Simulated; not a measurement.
Question: LiBr (rock salt, Fm-3m) is relaxed with DFT-LDA with PAW potentials. What lattice parameters of the conventional cell result?

Answer: a = 5.310 Å.

Question: Is it a metal or does it have a gap at this level?

Answer: A gap of 5.14 eV.

Measured, for comparison: gap (eV) 7.60 [temperature not stated; as given in arXiv:2211.14644] against 5.14 (no spin–orbit coupling); a (Å) 5.459 [0 K or low temperature; as given in Klaus Doll, Hermann Stoll, Physical review. B, Condensed matter (1998), arXiv:cond-mat/9801031] against 5.310. The calculation is for a static lattice.

The cell was relaxed with LDA under the symmetry of its start; phonons on a q-mesh show no instability. Spin–orbit coupling is left out wherever it is not named.

Potentials: the later of the program's two PAW sets.
